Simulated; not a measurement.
**H2O+ (quartet): one geometry, many settings**

Aim: run H2O+ (quartet) at one geometry under a spread of methods and options, and see what each costs and gives.

Program: an electronic-structure code, Gaussian basis. Level of theory: the settings change from run to run. These are calculated values, not measurements.

3 further runs of the same task are left out: 3 set aside as unsound or not needed.

### Step 1. What is computed

The geometry is a PBE0/def2-TZVP stationary point (not a proven minimum) of the parent state, kept for this charge and spin.

3 atoms, charge 1, spin multiplicity 4.

Atoms are counted from 1 here; the program's logs count them from 0.

Bond lengths: O1–H2 1.004 Å, O1–H3 1.004 Å. Angles: H2–O1–H3 109.8°.

Geometry (Å):

```xyz
3
H2O
O     0.00000   -0.06461    0.00000
H     0.00000    0.51276   -0.82114
H     0.00000    0.51276    0.82114
```

### Step 2. MRCISD+Q(5,4)/cc-pVDZ

in.yaml reads:

```yaml
crystal:
  periodic: [false, false, false]
  atoms:
    - {symbol: O, position_ang: [0.000000, -0.064607, 0.000000]}
    - {symbol: H, position_ang: [0.000000, 0.512764, -0.821140]}
    - {symbol: H, position_ang: [0.000000, 0.512764, 0.821140]}
basis:
  gaussian: {orbitals: cc-pVDZ, fitting: {mean_field: def2-universal-jkfit}}
total_charge: 1
magnetization: {spin_polarized: false, initial_magnetization: 3}
correlation: {method: fic_mrcisd_q, electrons: valence, active_space: {window: {electrons: 5, orbitals: 4}}}
```

Launch:

```console
$ dft run in.yaml --threads 1 --pin off --events-out ev --progress --plain --max-ram 2393MiB
```

Standard output, shortened:

```text
Functional definition: HF
  name "HF"
  cite "Fock, Z. Phys. 61, 126 (1930) doi:10.1007/BF01340294"
  parent pbe
[...]
113 factors; integrals over basis functions are off by at most 2.3e-1 eV
[...]
mean field -2046.39133607 eV, -75.2034945066 hartree, gradient 2.8e-6 eV, S^2 3.750000; 2 other end points of the search recorded, 0 dependent functions left out
reference -2046.39133607 eV, -75.2034945066 hartree; 6, 3 occupied and 18, 21 virtual orbitals, 113 factors
state -2046.39133607 eV, -75.2034945066 hartree
contracted CI cycle   1: correlation 0.00000000 eV, 0.0000000000 hartree, residual 2.12e1 eV
contracted CI cycle   2: correlation -3.83130236 eV, -0.1407977647 hartree, residual 2.58e0 eV
contracted CI cycle   3: correlation -3.92727895 eV, -0.1443248395 hartree, residual 7.10e-1 eV
contracted CI cycle   4: correlation -3.93491464 eV, -0.1446054458 hartree, residual 2.25e-1 eV
contracted CI cycle   5: correlation -3.93578062 eV, -0.1446372699 hartree, residual 7.47e-2 eV
contracted CI cycle   6: correlation -3.93587273 eV, -0.1446406550 hartree, residual 2.39e-2 eV
contracted CI cycle   7: correlation -3.93587954 eV, -0.1446409054 hartree, residual 5.59e-3 eV
contracted CI cycle   8: correlation -3.93587995 eV, -0.1446409205 hartree, residual 1.43e-3 eV
contracted CI cycle   9: correlation -3.93587998 eV, -0.1446409215 hartree, residual 3.63e-4 eV
state -2046.39133607 eV, -75.2034945066 hartree; corrected -2050.51317901 eV, -75.3549694408 hartree
WARN: 1 active orbitals are nearly empty or full. The corrections depend on them more than the energy does, and are more stable in an active space without them
Total energy: -2050.51317901 eV, -75.3549694408 hartree
```

Wall time 0.74 s (1 thread of Arm Neoverse V2, shared host).

From the report: 1 determinant; active occupations 2.00, 1.00, 1.00, 1.00. The report marks this result as in doubt.

### Step 3. MP2 on ROHF/cc-pVDZ

in.yaml reads:

```yaml
crystal:
  periodic: [false, false, false]
  atoms:
    - {symbol: O, position_ang: [0.000000, -0.064607, 0.000000]}
    - {symbol: H, position_ang: [0.000000, 0.512764, -0.821140]}
    - {symbol: H, position_ang: [0.000000, 0.512764, 0.821140]}
basis:
  gaussian: {orbitals: cc-pVDZ}
total_charge: 1
magnetization: {spin_polarized: false, initial_magnetization: 3}
correlation: {method: mp2, electrons: valence}
accuracy: high
output: {forces: true}
```

Launched as before.

Standard output, shortened:

```text
Functional definition: HF
  name "HF"
  cite "Fock, Z. Phys. 61, 126 (1930) doi:10.1007/BF01340294"
  parent pbe
[...]
434 factors; integrals over basis functions are off by at most 2.9e-9 eV
[...]
mean field -2046.39219406 eV, -75.2035260372 hartree, gradient 1.9e-8 eV, S^2 3.750000; 2 other end points of the search recorded, 0 dependent functions left out
[...]
1 core orbitals not correlated: weight in the atoms' cores, before any rotation towards them, 1.000 or more for the frozen orbitals, at most 0.000 for the correlated occupied ones
reference -2046.39219406 eV, -75.2035260372 hartree; 5, 2 occupied and 18, 21 virtual orbitals, 434 factors
second order -3.35383180 eV of doubles, -0.12079538 eV of singles
[...]
Total energy: -2049.86682124 eV, -75.3312162310 hartree
Atom 0 at     0.000000    -0.064607     0.000000 Å, force    -0.000000    -6.368928     0.000000 eV/Å
Atom 1 at     0.000000     0.512764    -0.821140 Å, force    -0.000000     3.184464    -9.363880 eV/Å
Atom 2 at     0.000000     0.512764     0.821140 Å, force     0.000000     3.184464     9.363880 eV/Å
Dipole moment:    -0.000000    -0.106957    -0.000000 e Å
```

It took 0.18 s on 1 thread of Arm Neoverse V2, shared host.

### Step 4. BCCD(T) on ROHF/cc-pVDZ

Edit in.yaml of step 3 so:

```diff
@@ -7,7 +7,5 @@
 basis:
-  gaussian: {orbitals: cc-pVDZ}
+  gaussian: {orbitals: cc-pVDZ, point_charges: [{charge: 0.50, position_ang: [3.560, 0.527, 0.309]}]}
 total_charge: 1
 magnetization: {spin_polarized: false, initial_magnetization: 3}
-correlation: {method: mp2, electrons: valence}
-accuracy: high
-output: {forces: true}
+correlation: {method: bccd_t, electrons: outside_noble_gas, diis_vectors: 1}
```

Same command.

Standard output, shortened:

```text
Functional definition: HF
  name "HF"
  cite "Fock, Z. Phys. 61, 126 (1930) doi:10.1007/BF01340294"
  parent pbe
[...]
217 factors; integrals over basis functions are off by at most 1.1e-3 eV
[...]
mean field -2044.41114213 eV, -75.1307237216 hartree, gradient 6.1e-6 eV, S^2 3.750000; 3 other end points of the search recorded, 0 dependent functions left out
determinant -2044.41114213 eV, -75.1307237216 hartree, with singles and doubles -2048.44028041 eV, -75.2787918225 hartree
determinant -2042.32182612 eV, -75.0539427743 hartree, with singles and doubles -2046.37018049 eV, -75.2027170534 hartree
1 core orbitals not correlated: weight in the atoms' cores, before any rotation towards them, 1.000 or more for the frozen orbitals, at most 0.000 for the correlated occupied ones
reference -2044.41114213 eV, -75.1307237216 hartree; 5, 2 occupied and 18, 21 virtual orbitals, 217 factors
second order -3.35214848 eV of doubles, -0.12069761 eV of singles
cycle   1  -4.02937452 eV  change   -2.4e-4 eV  update   2.3e-3
[...]
cycle  15  -4.02833917 eV  change    6.9e-7 eV  update   6.2e-6
perturbative correction -0.07199693 eV, -0.0026458385 hartree
Total energy: -2048.51147824 eV, -75.2814082943 hartree
```

Wall time 0.36 s (1 thread of Arm Neoverse V2, shared host).

From the report: correlation -4.1003 eV; largest double amplitude 0.08.

### Step 5. CCSDT on ROHF/cc-pVDZ

in.yaml reads:

```yaml
crystal:
  periodic: [false, false, false]
  atoms:
    - {symbol: O, position_ang: [0.000000, -0.064607, 0.000000]}
    - {symbol: H, position_ang: [0.000000, 0.512764, -0.821140]}
    - {symbol: H, position_ang: [0.000000, 0.512764, 0.821140]}
basis:
  gaussian: {orbitals: cc-pVDZ}
total_charge: 1
magnetization: {spin_polarized: false, initial_magnetization: 3}
correlation: {method: ccsdt, electrons: valence}
output: {forces: true}
```

Launched as before.

Standard output, shortened:

```text
Functional definition: HF
  name "HF"
  cite "Fock, Z. Phys. 61, 126 (1930) doi:10.1007/BF01340294"
  parent pbe
[...]
387 factors; integrals over basis functions are off by at most 9.2e-8 eV
[...]
mean field -2046.39219402 eV, -75.2035260358 hartree, gradient 1.1e-6 eV, S^2 3.750000; 3 other end points of the search recorded, 0 dependent functions left out
[...]
determinant -2046.39219402 eV, -75.2035260358 hartree, with singles and doubles -2050.42348768 eV, -75.3516733454 hartree
determinant -2044.33525679 eV, -75.1279349867 hartree, with singles and doubles -2048.40342808 eV, -75.2774375242 hartree
1 core orbitals not correlated: weight in the atoms' cores, before any rotation towards them, 1.000 or more for the frozen orbitals, at most 0.000 for the correlated occupied ones
reference -2046.39219402 eV, -75.2035260358 hartree; 5, 2 occupied and 18, 21 virtual orbitals, 387 factors
second order -3.35383179 eV of doubles, -0.12079538 eV of singles
cycle   1  -3.87343174 eV  change   -4.0e-1 eV  update   4.0e-2
[...]
cycle  14  -4.12063963 eV  change   -5.7e-7 eV  update   4.3e-7
[...]
Total energy: -2050.51283365 eV, -75.3549567490 hartree
Atom 0 at     0.000000    -0.064607     0.000000 Å, force     0.000000    -6.986911    -0.000000 eV/Å
Atom 1 at     0.000000     0.512764    -0.821140 Å, force     0.000000     3.493455    -9.618188 eV/Å
Atom 2 at     0.000000     0.512764     0.821140 Å, force     0.000000     3.493456     9.618188 eV/Å
Dipole moment:    -0.000000    -0.106001    -0.000000 e Å
```

Run time: 4.4 s. Hardware: 1 thread of Arm Neoverse V2, shared host.

From the report: correlation -4.1206 eV; T1 0.014; largest double amplitude 0.11.

### Step 6. CCSDT(Q)/B on UHF/cc-pVDZ

Edit in.yaml of step 5 so:

```diff
@@ -9,4 +9,5 @@
 total_charge: 1
-magnetization: {spin_polarized: false, initial_magnetization: 3}
-correlation: {method: ccsdt, electrons: valence}
+magnetization: {spin_polarized: true, initial_magnetization: 3}
+correlation: {method: ccsdt_q_b, electrons: outside_noble_gas}
+accuracy: high
 output: {forces: true}
```

The command is unchanged.

Standard output, shortened:

```text
Functional definition: HF
  name "HF"
  cite "Fock, Z. Phys. 61, 126 (1930) doi:10.1007/BF01340294"
  parent pbe
[...]
434 factors; integrals over basis functions are off by at most 2.9e-9 eV
[...]
mean field -2046.55252129 eV, -75.2094179543 hartree, gradient 1.8e-8 eV, S^2 3.754915; 3 other end points of the search recorded, 0 dependent functions left out
determinant -2046.55252129 eV, -75.2094179543 hartree, with singles and doubles -2050.42596232 eV, -75.3517642866 hartree
determinant -2044.52295642 eV, -75.1348328210 hartree, with singles and doubles -2048.40668388 eV, -75.2775571727 hartree
1 core orbitals not correlated: weight in the atoms' cores, before any rotation towards them, 1.000 or more for the frozen orbitals, at most 0.000 for the correlated occupied ones
reference -2046.55252129 eV, -75.2094179543 hartree; 5, 2 occupied and 18, 21 virtual orbitals, 434 factors
second order -3.29481555 eV of doubles, -0.00000000 eV of singles
cycle   1  -3.70377108 eV  change   -4.1e-1 eV  update   4.1e-2
[...]
cycle  26  -3.96168103 eV  change  -5.9e-10 eV  update  3.4e-10
perturbative correction -0.00273539 eV, -0.0001005238 hartree
[...]
Total energy: -2050.51693771 eV, -75.3551075707 hartree
Atom 0 at     0.000000    -0.064607     0.000000 Å, force    -0.000000    -6.995220     0.000000 eV/Å
Atom 1 at     0.000000     0.512764    -0.821140 Å, force     0.000000     3.497610    -9.621123 eV/Å
Atom 2 at     0.000000     0.512764     0.821140 Å, force     0.000000     3.497610     9.621123 eV/Å
Dipole moment:     0.000000    -0.105992    -0.000000 e Å
```

Run time: 13 s. Hardware: 1 thread of Arm Neoverse V2, shared host; peak memory 0.27 GiB.

From the report: ⟨S²⟩ of the determinant 3.755 (pure quartet: 3.75); correlation -3.9644 eV; T1 0.011; largest double amplitude 0.11.

### Step 7. All runs side by side

Where basis and cores are those of an earlier FCI/cc-pVDZ run (-2050.5157 eV), and the state is the same kind, the miss against it is given. † marks a result that the program doubts.

```csv
level,correlated,functions,energy (eV),from FCI (meV),time
"MRCISD+Q(5,4)/cc-pVDZ †",valence,24,-2050.5132,,0.74 s
MP2 on ROHF/cc-pVDZ,valence,24,-2049.8668,648.8,0.18 s
BCCD(T) on ROHF/cc-pVDZ (beside a point charge),outside noble gas,24,-2048.5115,,0.36 s
CCSDT on ROHF/cc-pVDZ,valence,24,-2050.5128,2.8,4.4 s
CCSDT(Q)/B on UHF/cc-pVDZ,outside noble gas,24,-2050.5169,-1.3,13 s
```

### Step 8. Summary of results

| quantity | value |
| --- | --- |
| runs | 5 |
| quickest | MP2 on ROHF/cc-pVDZ, 0.18 s |
| slowest | CCSDT(Q)/B on UHF/cc-pVDZ, 13 s |

In words: Total energies in different bases, with other cores or another treatment of relativity can't be set against each other. CCSDT(Q)/B on UHF/cc-pVDZ took 72 times as long as MP2 on ROHF/cc-pVDZ; the jobs differ in more than the method. Among the correlated runs with a miss given, it spans -1 to +649 meV.
